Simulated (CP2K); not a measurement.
# C2H3ClO (acetyl chloride): AM1

Aim: the vertical singlet–triplet gap of C2H3ClO (acetyl chloride) at AM1, from 2 runs. 

Program for the calculation: CP2K 2026.2.

6 further runs of the same task are left out: 4 that didn't finish, 2 set aside as unsound or not needed.

**Experimental background.**

NIST CCCBDB quotes, for the gas: dipole moment 2.72 D.

The results are compared with them further down.

### Step 1. The structure to begin with

C2H3ClO: 7 atoms, total charge 0, spin state singlet. As SMILES, `CC(=O)Cl`. The shape is that of a PBE0-D4/def2-TZVP optimisation.

Bond lengths: C1–C2 1.491 Å, C2–O3 1.179 Å, C2–Cl4 1.794 Å, C1–H5 1.089 Å, C1–H6 1.091 Å, C1–H7 1.091 Å. Angles: C1–C2–O3 127.8°, C1–C2–Cl4 111.8°, O3–C2–Cl4 120.4°, C2–C1–H5 109.4°, C2–C1–H6 109.4°, C2–C1–H7 109.4°, H5–C1–H6 110.6°, H5–C1–H7 110.6°, H6–C1–H7 107.3°.

### Step 2. A single-point energy at AM1

molecule.inp reads:

```
&GLOBAL
  PROJECT_NAME molecule
  RUN_TYPE ENERGY
  PRINT_LEVEL MEDIUM
&END GLOBAL

&FORCE_EVAL
  METHOD Quickstep
  &DFT
    &QS
      METHOD AM1
      EPS_DEFAULT 1.0E-10
      &SE
        &COULOMB
          CUTOFF [angstrom] 50
          RC_RANGE [angstrom] 0
        &END COULOMB
        &EXCHANGE
          CUTOFF [angstrom] 50
          RC_RANGE [angstrom] 0
        &END EXCHANGE
      &END SE
    &END QS
    &POISSON
      PERIODIC NONE
      POISSON_SOLVER ANALYTIC
    &END POISSON
    &SCF
      SCF_GUESS ATOMIC
      EPS_SCF 1.0E-07
      MAX_SCF 150
      &DIAGONALIZATION
        ALGORITHM STANDARD
      &END DIAGONALIZATION
      &MIXING
        METHOD DIRECT_P_MIXING
        ALPHA 0.4
      &END MIXING
    &END SCF
    &PRINT
      &MOMENTS
        PERIODIC F
        REFERENCE COM
        MAX_MOMENT 1
      &END MOMENTS
      &MO ON
        ENERGIES T
        OCCUPATION_NUMBERS T
        NDIGITS 6
        &EACH
          QS_SCF 0
        &END EACH
        ADD_LAST NUMERIC
      &END MO
      &HIRSHFELD OFF
      &END HIRSHFELD
    &END PRINT
  &END DFT
  &SUBSYS
    &CELL
      ABC 12.3 12.7 11.8
      PERIODIC NONE
    &END CELL
    &COORD
      UNIT bohr
      C      0.2734623     1.2600127     0.2054132
      C      0.0326545    -1.5418842     0.0407236
      O      1.2879239    -3.0819165     1.0488736
      Cl    -2.5267339    -2.4695319    -1.9785999
      H      1.8392704     1.7409102     1.4501947
      H     -1.4899357     2.0597448     0.9147219
      H      0.5833774     2.0326839    -1.6813460
    &END COORD
    &TOPOLOGY
      &CENTER_COORDINATES
      &END CENTER_COORDINATES
    &END TOPOLOGY
  &END SUBSYS
&END FORCE_EVAL
```

The run is started by

```sh
OMP_NUM_THREADS=1 cp2k.psmp -i molecule.inp > molecule.out 2>&1
```

Standard output (excerpt; [...] marks lines left out):

```text
CP2K| version string:                                       CP2K version 2026.2
[...]
 GLOBAL| Method name                                                        CP2K
[...]
 GLOBAL| Run type                                                         ENERGY
[...]
                             - Atoms:                                          7
[...]
                             - Spherical basis functions:                     19
[...]
 Number of electrons:                                                         24
[...]
     1 P_Mix/Diag. 0.40E+00    0.0     0.75991750       -31.1228834553 -3.11E+01
[...]
    18 DIIS/Diag.  0.27E-07    0.0     0.00000004       -36.4401139127 -6.39E-14
  *** SCF run converged in    18 steps ***
  Core-core repulsion energy [eV]:                           1436.62539613252738
  Core Hamiltonian energy [eV]:                             -1604.71840376783666
  Two-electron integral energy [eV]:                        -1646.98583963985698
  Electronic energy [eV]:                                   -2428.21132358776549
  Total energy [eV]:                                         -991.58592745523788
  Atomic reference energy [eV]:                               989.55771927495755
  Heat of formation [kcal/mol]:                               -46.77159546010820
[...]
 SE_DIPOLE| Moment [Debye]         -0.31491085      -2.68824956      -0.22370531
 SE_DIPOLE| Derivative [a.u.]       0.00000000       0.00000000       0.00000000
 ENERGY| Total FORCE_EVAL ( QS ) energy [hartree]            -36.440113912704433
[...]
```

It took 0.22 s on 1 thread of Arm Neoverse V2, shared host.

### Step 3. The triplet at the same level

qs.inp reads:

```
&GLOBAL
  PROJECT_NAME qs
  RUN_TYPE ENERGY
  PRINT_LEVEL MEDIUM
&END GLOBAL
&FORCE_EVAL
  METHOD QUICKSTEP
  &DFT
    CHARGE 0
    MULTIPLICITY 3
    LSD T
    &QS
      METHOD AM1
      EPS_DEFAULT 1.0E-10
      &SE
        &COULOMB
          CUTOFF [angstrom] 50
          RC_RANGE [angstrom] 0
        &END COULOMB
        &EXCHANGE
          CUTOFF [angstrom] 50
          RC_RANGE [angstrom] 0
        &END EXCHANGE
      &END SE
    &END QS
    ! no periodic images
    &POISSON
      PERIODIC NONE
      POISSON_SOLVER ANALYTIC
    &END POISSON
    &SCF
      SCF_GUESS ATOMIC
      EPS_SCF 1.0E-07
      MAX_SCF 40
      &OT ON
        MINIMIZER CG
        PRECONDITIONER FULL_SINGLE_INVERSE
      &END OT
      &OUTER_SCF
        EPS_SCF 1.0E-07
        MAX_SCF 10
      &END OUTER_SCF
    &END SCF
    ! extra output
    &PRINT
      &MOMENTS
        PERIODIC F
        REFERENCE COM
        MAX_MOMENT 1
      &END MOMENTS
      &MO_CUBES
        NLUMO 3
        NHOMO -1
        WRITE_CUBE F
      &END MO_CUBES
      &HIRSHFELD OFF
      &END HIRSHFELD
    &END PRINT
  &END DFT
  &SUBSYS
    &CELL
      ABC [angstrom] 12.3 12.7 11.8
      PERIODIC NONE
    &END CELL
    &COORD
      UNIT bohr
      C      0.2734623     1.2600127     0.2054132
      C      0.0326545    -1.5418842     0.0407236
      O      1.2879239    -3.0819165     1.0488736
      Cl    -2.5267339    -2.4695319    -1.9785999
      H      1.8392704     1.7409102     1.4501947
      H     -1.4899357     2.0597448     0.9147219
      H      0.5833774     2.0326839    -1.6813460
    &END COORD
    &TOPOLOGY
      &CENTER_COORDINATES
      &END CENTER_COORDINATES
    &END TOPOLOGY
  &END SUBSYS
&END FORCE_EVAL
```

The run is started by

```sh
OMP_NUM_THREADS=1 cp2k.psmp qs.inp > qs.out
```

Standard output (excerpt; [...] marks lines left out):

```text
CP2K| version string:                                       CP2K version 2026.2
[...]
 GLOBAL| Method name                                                        CP2K
[...]
 GLOBAL| Run type                                                         ENERGY
[...]
                             - Atoms:                                          7
[...]
                             - Spherical basis functions:                     19
[...]
 Number of electrons:                                                         13
[...]
     1 OT CG       0.80E-01    0.0     0.21125875       -32.0427641638 -3.20E+01
[...]
    28 OT CG       0.48E+00    0.0     0.00000006       -36.3211937464 -1.36E-12
  *** SCF run converged in    28 steps ***
  Core-core repulsion energy [eV]:                           1436.62539613252738
  Core Hamiltonian energy [eV]:                             -1583.34427074162591
  Two-electron integral energy [eV]:                        -1683.26214110567253
  Electronic energy [eV]:                                   -2424.97534129446240
  Total energy [eV]:                                         -988.34994516193490
  Atomic reference energy [eV]:                               989.55771927495755
  Heat of formation [kcal/mol]:                                27.85193491019084
[...]
 SE_DIPOLE| Moment [Debye]         -0.08182380      -1.67603808      -0.04853095
 SE_DIPOLE| Derivative [a.u.]       0.00000000       0.00000000       0.00000000
 *** WARNING in qs_scf_post_se.F:140 :: Printing of MO cube files not ***
 *** implemented for Semi-Empirical method.                           ***
 ENERGY| Total FORCE_EVAL ( QS ) energy [hartree]            -36.321193746410749
[...]
```

Run time: 1.1 s. Hardware: 1 thread of Arm Neoverse V2, shared host.

### Step 4. Summary of results

Level: AM1.

```
                                        quantity           value
                           singlet: total energy    -36.44011 Eh
                          singlet: dipole moment          2.72 D
                            singlet: HOMO energy       -11.58 eV
                      singlet: heat of formation  -46.8 kcal/mol
                           triplet: total energy    -36.32119 Eh
                          triplet: dipole moment          1.68 D
                      triplet: heat of formation   27.9 kcal/mol
vertical energy of the triplet above the singlet        3.236 eV
```

What this shows: At this shape the triplet lies 3.24 eV (312 kJ/mol) above the singlet. Experiment gives 2.72 D for the dipole moment (NIST CCCBDB), so the computed value is within 0.01 D.
